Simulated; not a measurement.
# C3H6F radical: geometry at several levels, part 2 of 2

Wanted for C3H6F radical: geometry at several levels. Spin multiplicity 2.

Gaussian bases.

## Step 4: Relaxation, HF/6-31G*

File input.yaml:

```yaml
crystal:
  periodic: [false, false, false]
  atoms:
    - { symbol: F, position_ang: [-1.36003895, 0.21611143, -1.63663036] }
    - { symbol: C, position_ang: [-0.1511902, 0.3330663, 1.02833729] }
    - { symbol: C, position_ang: [0.91752401, -0.16191556, 0.27897226] }
    - { symbol: C, position_ang: [1.746001, -1.21586242, 0.66442641] }
    - { symbol: H, position_ang: [-1.13025319, -0.16265524, -0.80476186] }
    - { symbol: H, position_ang: [-0.40482626, -0.09803527, 2.01068887] }
    - { symbol: H, position_ang: [-0.74241476, 1.19110892, 0.6752595] }
    - { symbol: H, position_ang: [1.1082483, 0.31345942, -0.69969821] }
    - { symbol: H, position_ang: [1.59683095, -1.73312806, 1.62628552] }
    - { symbol: H, position_ang: [2.57171909, -1.55728952, 0.02339057] }
magnetization:
  spin_polarized: true
  initial_magnetization: 1
basis:
  gaussian: { orbitals: "6-31G*" }
hamiltonian:
  xc: hf
relax:
  f_tol: 0.002
  max_steps: 150
```

Launch:

```
$ dft run input.yaml --threads 4 --pin off --max-ram 10240MiB --backend cpu --events-out ev --progress --plain --runs-dir out
```

Output:

```text
Warning: RAYON_NUM_THREADS=4 ignored (pool sized by the plan → 4); use --threads N
The last accepted step is kept in <dir> (removed where the run ends without a failure and the disk answers)
Engine: dft, x86_64-unknown-linux-gnu
Functional definition: HF
  exchange = exact_x
  correlation = 0
831 factors; integrals over basis functions are off by at most 3.8e-4 eV
mean field evaluation 1: about -5887.5469 eV, gradient 2.2e1 eV
mean field evaluation 2: about -5887.5980 eV, gradient 2.2e1 eV
mean field evaluation 4: about -5890.1819 eV, gradient 3.2e0 eV
mean field evaluation 8: about -5890.4380 eV, gradient 2.9e-1 eV
mean field -5890.43980906 eV, -216.4696702995 hartree, gradient 3.4e-5 eV, S^2 0.970260; 0 other end points of the search recorded, 0 dependent functions left out
the calculation of the forces begins
reference -5890.43980906 eV, -216.4696702995 hartree; 17, 16 occupied and 55, 56 virtual orbitals, 831 factors
relax step   1: F+E_penalty+E_count = -5890.43980906 eV  Δ(F+E_penalty+E_count) = +0.000e0 eV  max|allowed force component| = 1.617e0 eV/Å  Δτ_max = 0.0000 Å  (39 SCF iters, accepted)
these checks for a lower state are left out or cut short: starts, cluster_reference, orbital_swaps, neighbouring_geometries, increment
831 factors; integrals over basis functions are off by at most 3.5e-4 eV
mean field evaluation 16: about -5890.5794 eV, gradient 3.1e-4 eV
mean field -5890.57944774 eV, -216.4748019262 hartree, gradient 2.4e-5 eV, S^2 0.967481; 0 other end points of the search recorded, 0 dependent functions left out
the calculation of the forces begins
reference -5890.57944774 eV, -216.4748019262 hartree; 17, 16 occupied and 55, 56 virtual orbitals, 831 factors
relax step   2: F+E_penalty+E_count = -5890.57944774 eV  Δ(F+E_penalty+E_count) = -1.396e-1 eV  max|allowed force component| = 6.578e-1 eV/Å  Δτ_max = 0.1938 Å  (38 SCF iters, accepted)
these checks for a lower state are left out or cut short: starts, cluster_reference, orbital_swaps, neighbouring_geometries, increment
831 factors; integrals over basis functions are off by at most 3.4e-4 eV
mean field -5890.58651059 eV, -216.4750614812 hartree, gradient 2.4e-5 eV, S^2 0.966542; 0 other end points of the search recorded, 0 dependent functions left out
the calculation of the forces begins
reference -5890.58651059 eV, -216.4750614812 hartree; 17, 16 occupied and 55, 56 virtual orbitals, 831 factors
relax step   3: F+E_penalty+E_count = -5890.58651059 eV  Δ(F+E_penalty+E_count) = -7.063e-3 eV  max|allowed force component| = 5.799e-1 eV/Å  Δτ_max = 0.1024 Å  (37 SCF iters, accepted)
[... from here on, the SCF cycles and remarks between the steps are left out ...]
relax step   4: F+E_penalty+E_count = -5890.58995071 eV  Δ(F+E_penalty+E_count) = -3.440e-3 eV  max|allowed force component| = 9.527e-2 eV/Å  Δτ_max = 0.0173 Å  (31 SCF iters, accepted)
relax step   5: F+E_penalty+E_count = -5890.59228425 eV  Δ(F+E_penalty+E_count) = -2.334e-3 eV  max|allowed force component| = 1.606e-1 eV/Å  Δτ_max = 0.0453 Å  (37 SCF iters, accepted)
relax step   6: F+E_penalty+E_count = -5890.59320667 eV  Δ(F+E_penalty+E_count) = -9.224e-4 eV  max|allowed force component| = 7.567e-2 eV/Å  Δτ_max = 0.0374 Å  (39 SCF iters, accepted)
relax step   7: F+E_penalty+E_count = -5890.59465370 eV  Δ(F+E_penalty+E_count) = -1.447e-3 eV  max|allowed force component| = 4.547e-2 eV/Å  Δτ_max = 0.0447 Å  (40 SCF iters, accepted)
relax step   8: F+E_penalty+E_count = -5890.59242080 eV  Δ(F+E_penalty+E_count) = +2.233e-3 eV  max|allowed force component| = 6.477e-1 eV/Å  Δτ_max = 0.1930 Å  (36 SCF iters, rejected (line search))
relax step   9: F+E_penalty+E_count = -5890.59690997 eV  Δ(F+E_penalty+E_count) = -2.256e-3 eV  max|allowed force component| = 1.638e-1 eV/Å  Δτ_max = 0.0940 Å  (37 SCF iters, accepted)
relax step  10: F+E_penalty+E_count = -5890.59771393 eV  Δ(F+E_penalty+E_count) = -8.040e-4 eV  max|allowed force component| = 3.430e-1 eV/Å  Δτ_max = 0.0975 Å  (37 SCF iters, accepted)
relax step  11: F+E_penalty+E_count = -5890.60075973 eV  Δ(F+E_penalty+E_count) = -3.046e-3 eV  max|allowed force component| = 2.082e-1 eV/Å  Δτ_max = 0.0683 Å  (37 SCF iters, accepted)
relax step  12: F+E_penalty+E_count = -5890.57362178 eV  Δ(F+E_penalty+E_count) = +2.714e-2 eV  max|allowed force component| = 1.257e0 eV/Å  Δτ_max = 0.1954 Å  (36 SCF iters, rejected (line search))
relax step  13: F+E_penalty+E_count = -5890.60197389 eV  Δ(F+E_penalty+E_count) = -1.214e-3 eV  max|allowed force component| = 9.922e-2 eV/Å  Δτ_max = 0.0466 Å  (38 SCF iters, accepted)
relax step  14: F+E_penalty+E_count = -5890.60316390 eV  Δ(F+E_penalty+E_count) = -1.190e-3 eV  max|allowed force component| = 2.769e-1 eV/Å  Δτ_max = 0.0974 Å  (38 SCF iters, accepted)
relax step  15: F+E_penalty+E_count = -5890.60593637 eV  Δ(F+E_penalty+E_count) = -2.772e-3 eV  max|allowed force component| = 2.357e-1 eV/Å  Δτ_max = 0.1070 Å  (38 SCF iters, accepted)
relax step  16: F+E_penalty+E_count = -5890.58979612 eV  Δ(F+E_penalty+E_count) = +1.614e-2 eV  max|allowed force component| = 1.021e0 eV/Å  Δτ_max = 0.1359 Å  (38 SCF iters, rejected (line search))
relax step  17: F+E_penalty+E_count = -5890.60791949 eV  Δ(F+E_penalty+E_count) = -1.983e-3 eV  max|allowed force component| = 8.424e-2 eV/Å  Δτ_max = 0.0679 Å  (38 SCF iters, accepted)
relax step  18: F+E_penalty+E_count = -5890.60927835 eV  Δ(F+E_penalty+E_count) = -1.359e-3 eV  max|allowed force component| = 3.745e-2 eV/Å  Δτ_max = 0.0597 Å  (37 SCF iters, accepted)
relax step  19: F+E_penalty+E_count = -5890.60561821 eV  Δ(F+E_penalty+E_count) = +3.660e-3 eV  max|allowed force component| = 5.239e-1 eV/Å  Δτ_max = 0.1495 Å  (36 SCF iters, rejected (line search))
relax step  20: F+E_penalty+E_count = -5890.61041482 eV  Δ(F+E_penalty+E_count) = -1.136e-3 eV  max|allowed force component| = 4.956e-3 eV/Å  Δτ_max = 0.0526 Å  (39 SCF iters, accepted)
relax step  21: F+E_penalty+E_count = -5890.61095585 eV  Δ(F+E_penalty+E_count) = -5.410e-4 eV  max|allowed force component| = 1.464e-1 eV/Å  Δτ_max = 0.0732 Å  (37 SCF iters, accepted)
relax step  22: F+E_penalty+E_count = -5890.61153187 eV  Δ(F+E_penalty+E_count) = -5.760e-4 eV  max|allowed force component| = 1.444e-1 eV/Å  Δτ_max = 0.0451 Å  (40 SCF iters, accepted)
relax step  23: F+E_penalty+E_count = -5890.61126672 eV  Δ(F+E_penalty+E_count) = +2.651e-4 eV  max|allowed force component| = 2.240e-1 eV/Å  Δτ_max = 0.1249 Å  (38 SCF iters, rejected (line search))
relax step  24: F+E_penalty+E_count = -5890.61245707 eV  Δ(F+E_penalty+E_count) = -9.252e-4 eV  max|allowed force component| = 9.703e-2 eV/Å  Δτ_max = 0.0605 Å  (39 SCF iters, accepted)
relax step  25: F+E_penalty+E_count = -5890.61319563 eV  Δ(F+E_penalty+E_count) = -7.386e-4 eV  max|allowed force component| = 4.157e-2 eV/Å  Δτ_max = 0.0823 Å  (38 SCF iters, accepted)
relax step  26: F+E_penalty+E_count = -5890.61351682 eV  Δ(F+E_penalty+E_count) = -3.212e-4 eV  max|allowed force component| = 7.674e-2 eV/Å  Δτ_max = 0.0589 Å  (37 SCF iters, accepted)
relax step  27: F+E_penalty+E_count = -5890.61377792 eV  Δ(F+E_penalty+E_count) = -2.611e-4 eV  max|allowed force component| = 6.025e-2 eV/Å  Δτ_max = 0.0113 Å  (31 SCF iters, accepted)
relax step  28: F+E_penalty+E_count = -5890.61263169 eV  Δ(F+E_penalty+E_count) = +1.146e-3 eV  max|allowed force component| = 3.117e-1 eV/Å  Δτ_max = 0.0957 Å  (38 SCF iters, rejected (line search))
relax step  29: F+E_penalty+E_count = -5890.61112790 eV  Δ(F+E_penalty+E_count) = +2.650e-3 eV  max|allowed force component| = 1.790e-1 eV/Å  Δτ_max = 0.0231 Å  (31 SCF iters, rejected (line search))
relax step  30: F+E_penalty+E_count = -5890.61407520 eV  Δ(F+E_penalty+E_count) = -2.973e-4 eV  max|allowed force component| = 2.540e-2 eV/Å  Δτ_max = 0.0114 Å  (31 SCF iters, accepted)
relax step  31: F+E_penalty+E_count = -5890.61403634 eV  Δ(F+E_penalty+E_count) = +3.886e-5 eV  max|allowed force component| = 1.693e-1 eV/Å  Δτ_max = 0.0979 Å  (37 SCF iters, rejected (line search))
relax step  32: F+E_penalty+E_count = -5890.61433672 eV  Δ(F+E_penalty+E_count) = -2.615e-4 eV  max|allowed force component| = 3.359e-2 eV/Å  Δτ_max = 0.0478 Å  (38 SCF iters, accepted)
relax step  33: F+E_penalty+E_count = -5890.61443822 eV  Δ(F+E_penalty+E_count) = -1.015e-4 eV  max|allowed force component| = 3.431e-2 eV/Å  Δτ_max = 0.0488 Å  (39 SCF iters, accepted)
relax step  34: F+E_penalty+E_count = -5890.61458897 eV  Δ(F+E_penalty+E_count) = -1.508e-4 eV  max|allowed force component| = 6.291e-2 eV/Å  Δτ_max = 0.0423 Å  (38 SCF iters, accepted)
relax step  35: F+E_penalty+E_count = -5890.61459740 eV  Δ(F+E_penalty+E_count) = -8.426e-6 eV  max|allowed force component| = 5.326e-2 eV/Å  Δτ_max = 0.0141 Å  (30 SCF iters, accepted)
relax step  36: F+E_penalty+E_count = -5890.61466956 eV  Δ(F+E_penalty+E_count) = -7.216e-5 eV  max|allowed force component| = 7.028e-4 eV/Å  Δτ_max = 0.0072 Å  (30 SCF iters, accepted)
relax step  37: F+E_penalty+E_count = -5890.61467429 eV  Δ(F+E_penalty+E_count) = -4.735e-6 eV  max|allowed force component| = 1.968e-3 eV/Å  Δτ_max = 0.0083 Å  (29 SCF iters, accepted)
these checks for a lower state are left out or cut short: starts, cluster_reference, orbital_swaps, neighbouring_geometries, increment
831 factors; integrals over basis functions are off by at most 3.8e-4 eV
mean field -5890.61467531 eV, -216.4760965154 hartree, gradient 2.4e-5 eV, S^2 0.963173; 0 other end points of the search recorded, 0 dependent functions left out
the calculation of the forces begins
reference -5890.61467531 eV, -216.4760965154 hartree; 17, 16 occupied and 55, 56 virtual orbitals, 831 factors
relax step  38: F+E_penalty+E_count = -5890.61467531 eV  Δ(F+E_penalty+E_count) = -1.011e-6 eV  max|allowed force component| = 1.616e-3 eV/Å  Δτ_max = 0.0042 Å  (29 SCF iters, accepted)
831 factors; integrals over basis functions are off by at most 3.8e-4 eV
mean field -5890.61467531 eV, -216.4760965154 hartree, gradient 2.4e-5 eV, S^2 0.963173; 1 other end points of the search recorded, 0 dependent functions left out
the calculation of the forces begins
reference -5890.61467531 eV, -216.4760965154 hartree; 17, 16 occupied and 55, 56 virtual orbitals, 831 factors
Total energy: -5890.61467531 eV, -216.4760965154 hartree
Atom 0 at    -1.494474    -0.961507    -1.516199 Å, force    -0.000807    -0.000368    -0.000739 eV/Å
Atom 1 at    -0.001290     0.648682     1.203930 Å, force    -0.000080    -0.000138     0.000133 eV/Å
Atom 2 at     1.062079     0.157544     0.451234 Å, force     0.000131    -0.001025     0.000149 eV/Å
Atom 3 at     1.432718    -1.183226     0.390729 Å, force    -0.000423     0.000446     0.000208 eV/Å
Atom 4 at    -0.805420    -0.651157    -1.003180 Å, force     0.000876     0.000337     0.000673 eV/Å
Atom 5 at    -0.603988    -0.004291     1.810209 Å, force     0.000459     0.000952    -0.000504 eV/Å
Atom 6 at    -0.243070     1.694830     1.211612 Å, force     0.000060    -0.001102     0.000192 eV/Å
Atom 7 at     1.636391     0.863551    -0.126385 Å, force    -0.000447    -0.000812     0.000385 eV/Å
Atom 8 at     0.906109    -1.933554     0.953666 Å, force     0.000397     0.001616    -0.000540 eV/Å
Atom 9 at     2.262546    -1.506010    -0.209344 Å, force    -0.000165     0.000095     0.000044 eV/Å
Dipole moment:     0.381582     0.162374     0.304850 e Å
```

It took 51 s on 4 threads of Intel Xeon at 2.50GHz (Skylake/Cascade Lake), shared host; peak memory 0.15 GiB.

Relaxation path:

| step | E - E(step 1) (eV) | largest force component (eV/Å) |
| --- | --- | --- |
| 1 | 0.0000 | 1.6172 |
| 2 | -0.1396 | 0.6578 |
| 3 | -0.1467 | 0.5799 |
| 4 | -0.1501 | 0.0953 |
| 5 | -0.1525 | 0.1606 |
| 6 | -0.1534 | 0.0757 |
| 7 | -0.1548 | 0.0455 |
| 8 | -0.1526 | 0.6477 |
| 9 | -0.1571 | 0.1638 |
| 10 | -0.1579 | 0.3430 |
| 11 | -0.1610 | 0.2082 |
| 12 | -0.1338 | 1.2567 |
| 13 | -0.1622 | 0.0992 |
| 14 | -0.1634 | 0.2769 |
| 15 | -0.1661 | 0.2357 |
| 16 | -0.1500 | 1.0214 |
| 17 | -0.1681 | 0.0842 |
| 18 | -0.1695 | 0.0375 |
| 19 | -0.1658 | 0.5239 |
| 20 | -0.1706 | 0.0050 |
| 21 | -0.1711 | 0.1464 |
| 22 | -0.1717 | 0.1444 |
| 23 | -0.1715 | 0.2240 |
| 24 | -0.1726 | 0.0970 |
| 25 | -0.1734 | 0.0416 |
| 26 | -0.1737 | 0.0767 |
| 27 | -0.1740 | 0.0603 |
| 28 | -0.1728 | 0.3117 |
| 29 | -0.1713 | 0.1790 |
| 30 | -0.1743 | 0.0254 |
| 31 | -0.1742 | 0.1693 |
| 32 | -0.1745 | 0.0336 |
| 33 | -0.1746 | 0.0343 |
| 34 | -0.1748 | 0.0629 |
| 35 | -0.1748 | 0.0533 |
| 36 | -0.1749 | 0.0007 |
| 37 | -0.1749 | 0.0020 |
| 38 | -0.1749 | 0.0016 |

Step 1 is the start. Steps 8, 12, 16, 19, 23, 28, 29, 31 were tried and not accepted.

Before: Bond lengths: C2–C3 1.396 Å, C3–C4 1.395 Å, F1–H5 0.942 Å, C2–H6 1.102 Å, C2–H7 1.100 Å, C3–H8 1.105 Å, C4–H9 1.102 Å, C4–H10 1.100 Å. Angles: C2–C3–C4 125.0°, C2–C3–H8 117.1°, C4–C3–H8 117.9°, C3–C2–H6 121.1°, C3–C2–H7 121.0°, H6–C2–H7 117.9°, C3–C4–H9 121.0°, C3–C4–H10 121.3°, H9–C4–H10 117.7°.

After: Bond lengths: C2–C3 1.392 Å, C3–C4 1.392 Å, F1–H5 0.913 Å, C2–H6 1.076 Å, C2–H7 1.074 Å, C3–H8 1.078 Å, C4–H9 1.076 Å, C4–H10 1.074 Å. Angles: C2–C3–C4 124.5°, C2–C3–H8 117.7°, C4–C3–H8 117.7°, C3–C2–H6 121.2°, C3–C2–H7 121.3°, H6–C2–H7 117.5°, C3–C4–H9 121.2°, C3–C4–H10 121.3°, H9–C4–H10 117.5°.

## Step 5: Relaxation, LDA/def2-SVP

input.yaml: that of step 4 with these lines changed.

```diff
@@ -17,5 +17,5 @@
 basis:
-  gaussian: { orbitals: "6-31G*" }
+  gaussian: { orbitals: def2-SVP }
 hamiltonian:
-  xc: hf
+  xc: lda
 relax:
```

Launch:

```
$ dft run input.yaml --threads 4 --pin off --max-ram 10240MiB --backend cpu --events-out ev --progress --plain --runs-dir out
```

Output (excerpt; [...] marks lines left out):

```text
Warning: RAYON_NUM_THREADS=4 ignored (pool sized by the plan → 4); use --threads N
[...]
Functional definition: SPW92
[...]
970 factors; their error is unknown
[...]
mean field -5871.02573414 eV, -215.7562162054 hartree, gradient 1.1e-5 eV, S^2 0.757017; 0 other end points of the search recorded, 0 dependent functions left out
[...]
reference -5871.02576006 eV, -215.7562171581 hartree; 17, 16 occupied and 69, 70 virtual orbitals, 970 factors
relax step   1: F+E_penalty+E_count = -5871.02573414 eV  Δ(F+E_penalty+E_count) = +0.000e0 eV  max|allowed force component| = 4.595e-1 eV/Å  Δτ_max = 0.0000 Å  (30 SCF iters, accepted)
[...]
relax step   3: F+E_penalty+E_count = -5871.06361217 eV  Δ(F+E_penalty+E_count) = -6.940e-3 eV  max|allowed force component| = 8.369e-2 eV/Å  Δτ_max = 0.0526 Å  (31 SCF iters, accepted)
[...]
Total energy: -5871.06435447 eV, -215.7576354764 hartree
Atom 0 at    -1.250649     0.259261    -1.551524 Å, force     0.000217    -0.000203     0.000756 eV/Å
Atom 1 at    -0.177878     0.303171     0.994894 Å, force     0.000219     0.000252    -0.000365 eV/Å
Atom 2 at     0.884888    -0.185738     0.249962 Å, force    -0.001553     0.000873     0.000562 eV/Å
Atom 3 at     1.731418    -1.201633     0.655180 Å, force     0.000310    -0.000520     0.000332 eV/Å
Atom 4 at    -1.040571    -0.114096    -0.704198 Å, force    -0.000207     0.000192    -0.000812 eV/Å
Atom 5 at    -0.410279    -0.110180     1.992982 Å, force     0.000101    -0.000109     0.000130 eV/Å
Atom 6 at    -0.782579     1.149468     0.626222 Å, force     0.000031    -0.000157    -0.000058 eV/Å
Atom 7 at     1.040482     0.263142    -0.750759 Å, force     0.000666    -0.000342    -0.000253 eV/Å
Atom 8 at     1.597394    -1.689629     1.637699 Å, force     0.000315    -0.000162    -0.000060 eV/Å
Atom 9 at     2.559373    -1.548907     0.015813 Å, force    -0.000100     0.000176    -0.000232 eV/Å
Dipole moment:     0.228860    -0.157410     0.389190 e Å
```

Wall time 12 s (4 threads of Intel Xeon at 2.50GHz (Skylake/Cascade Lake), shared host); peak memory 0.14 GiB.

The steps of the relaxation:

| step | energy from step 1 (eV) | largest force component (eV/Å) |
| --- | --- | --- |
| 1 | 0.0000 | 0.4595 |
| 2 | -0.0309 | 0.2595 |
| 3 | -0.0379 | 0.0837 |
| 4 | -0.0383 | 0.0590 |
| 5 | -0.0385 | 0.0227 |
| 6 | -0.0386 | 0.0091 |
| 7 | -0.0386 | 0.0071 |
| 8 | -0.0386 | 0.0045 |
| 9 | -0.0386 | 0.0016 |

Step 1 is the start.

Before: Bond lengths: C2–C3 1.396 Å, C3–C4 1.395 Å, F1–H5 0.942 Å, C2–H6 1.102 Å, C2–H7 1.100 Å, C3–H8 1.105 Å, C4–H9 1.102 Å, C4–H10 1.100 Å. Angles: C2–C3–C4 125.0°, C2–C3–H8 117.1°, C4–C3–H8 117.9°, C3–C2–H6 121.1°, C3–C2–H7 121.0°, H6–C2–H7 117.9°, C3–C4–H9 121.0°, C3–C4–H10 121.3°, H9–C4–H10 117.7°.

After: Bond lengths: C2–C3 1.387 Å, C3–C4 1.383 Å, F1–H5 0.949 Å, C2–H6 1.105 Å, C2–H7 1.104 Å, C3–H8 1.108 Å, C4–H9 1.105 Å, C4–H10 1.102 Å. Angles: C2–C3–C4 124.8°, C2–C3–H8 116.7°, C4–C3–H8 118.4°, C3–C2–H6 121.0°, C3–C2–H7 120.7°, H6–C2–H7 118.3°, C3–C4–H9 120.7°, C3–C4–H10 121.4°, H9–C4–H10 117.9°.

## Step 6: Relaxation, PBE-D4/def2-SVP

input.yaml: that of step 5 with these lines changed.

```diff
@@ -19,3 +19,4 @@
 hamiltonian:
-  xc: lda
+  xc: pbe
+  dispersion: d4
 relax:
```

Launch:

```
$ dft run input.yaml --threads 4 --pin off --max-ram 10240MiB --backend cpu --events-out ev --progress --plain --runs-dir out
```

Output (excerpt; [...] marks lines left out):

```text
Warning: RAYON_NUM_THREADS=4 ignored (pool sized by the plan → 4); use --threads N
[...]
Functional definition: PBE
[...]
970 factors; their error is unknown
[...]
mean field -5912.19389851 eV, -217.2691183413 hartree, gradient 2.3e-5 eV, S^2 0.766097; 0 other end points of the search recorded, 0 dependent functions left out
[...]
reference -5912.19392636 eV, -217.2691193646 hartree; 17, 16 occupied and 69, 70 virtual orbitals, 970 factors
relax step   1: F+E_penalty+E_count = -5912.32628054 eV  Δ(F+E_penalty+E_count) = +0.000e0 eV  max|allowed force component| = 2.612e-2 eV/Å  Δτ_max = 0.0000 Å  (30 SCF iters, accepted)
[...]
relax step   3: F+E_penalty+E_count = -5912.32632538 eV  Δ(F+E_penalty+E_count) = -3.763e-5 eV  max|allowed force component| = 1.348e-2 eV/Å  Δτ_max = 0.0054 Å  (34 SCF iters, accepted)
[...]
Total energy: -5912.32639427 eV, -217.2739874706 hartree
Atom 0 at    -1.362392     0.187637    -1.628530 Å, force    -0.000523     0.000128    -0.000856 eV/Å
Atom 1 at    -0.150388     0.341172     1.028031 Å, force    -0.001365     0.001427    -0.000025 eV/Å
Atom 2 at     0.920784    -0.152683     0.281470 Å, force    -0.000636     0.000839     0.001898 eV/Å
Atom 3 at     1.739850    -1.216525     0.658495 Å, force     0.001168    -0.000979     0.000295 eV/Å
Atom 4 at    -1.117990    -0.176006    -0.794489 Å, force     0.000189    -0.000045     0.000521 eV/Å
Atom 5 at    -0.414627    -0.096492     2.004468 Å, force     0.001234    -0.000782    -0.001232 eV/Å
Atom 6 at    -0.732975     1.206008     0.677374 Å, force     0.000065    -0.000614     0.001055 eV/Å
Atom 7 at     1.121144     0.332430    -0.690297 Å, force     0.000850    -0.001112    -0.000870 eV/Å
Atom 8 at     1.581025    -1.746085     1.611972 Å, force    -0.000548     0.001243    -0.001349 eV/Å
Atom 9 at     2.567169    -1.554596     0.017776 Å, force    -0.000434    -0.000105     0.000564 eV/Å
Dipole moment:     0.220466    -0.146235     0.372950 e Å
```

It took 20 s on 4 threads of Intel Xeon at 2.50GHz (Skylake/Cascade Lake), shared host; peak memory 0.16 GiB.

The steps of the relaxation:

| step | energy from step 1 (eV) | largest force component (eV/Å) |
| --- | --- | --- |
| 1 | 0.0000 | 0.0261 |
| 2 | 0.0000 | 0.0105 |
| 3 | 0.0000 | 0.0135 |
| 4 | -0.0001 | 0.0101 |
| 5 | 0.0000 | 0.0314 |
| 6 | -0.0001 | 0.0032 |
| 7 | -0.0001 | 0.0037 |
| 8 | -0.0001 | 0.0039 |
| 9 | -0.0001 | 0.0019 |

Step 1 is the start. Step 5 was tried and not accepted.

Before: Bond lengths: C2–C3 1.396 Å, C3–C4 1.395 Å, F1–H5 0.942 Å, C2–H6 1.102 Å, C2–H7 1.100 Å, C3–H8 1.105 Å, C4–H9 1.102 Å, C4–H10 1.100 Å. Angles: C2–C3–C4 125.0°, C2–C3–H8 117.1°, C4–C3–H8 117.9°, C3–C2–H6 121.1°, C3–C2–H7 121.0°, H6–C2–H7 117.9°, C3–C4–H9 121.0°, C3–C4–H10 121.3°, H9–C4–H10 117.7°.

After: Bond lengths: C2–C3 1.396 Å, C3–C4 1.395 Å, F1–H5 0.942 Å, C2–H6 1.102 Å, C2–H7 1.100 Å, C3–H8 1.104 Å, C4–H9 1.102 Å, C4–H10 1.100 Å. Angles: C2–C3–C4 125.2°, C2–C3–H8 117.0°, C4–C3–H8 117.8°, C3–C2–H6 121.1°, C3–C2–H7 120.9°, H6–C2–H7 117.9°, C3–C4–H9 121.0°, C3–C4–H10 121.3°, H9–C4–H10 117.7°.

## Step 7: Geometries side by side

| level | C2–C3 (Å) | C3–C4 (Å) | rotational constants (MHz) | dipole (D) | CPU time |
| --- | --- | --- | --- | --- | --- |
| HF/STO-3G | 1.4056 | 1.4056 | 8517.6, 2784.5, 2276.9 | 1.38 | 61 s |
| HF/6-31G* | 1.3923 | 1.3924 | 8695.1, 3302.4, 2614.9 | 2.47 | 2.5 min |
| LDA/def2-SVP | 1.3869 | 1.3831 | 13790, 3358, 2825 | 2.30 | 35 s |
| PBE-D4/def2-SVP | 1.3959 | 1.3946 | 12797, 3126.3, 2647.3 | 2.20 | 66 s |

Constants are for the commonest isotopes at the equilibrium geometry; times are CPU times of the relaxations.

## Step 8: What came out

What follows sums up all 2 parts.

| quantity | value |
| --- | --- |
| C2–C3 at PBE-D4/def2-SVP | 1.396 Å |
| C3–C4 at PBE-D4/def2-SVP | 1.395 Å |

The C2–C3 distance spreads over 0.019 Å, from LDA/def2-SVP (shortest) to HF/STO-3G. Against the measured dipole moment of C3H6F, 2.4 D (0.37 K; molecule matrix; quoted in “Spectroscopy of free radicals and radical containing entrance-channel complexes in superfluid helium nano-droplets”, 2006, arxiv:physics/0609052), the calculated 2.20 D is off by -8.5 %. That is PBE-D4/def2-SVP. <S²> exceeds the pure value by up to 0.35: some mean fields break spin symmetry, which blurs their results.
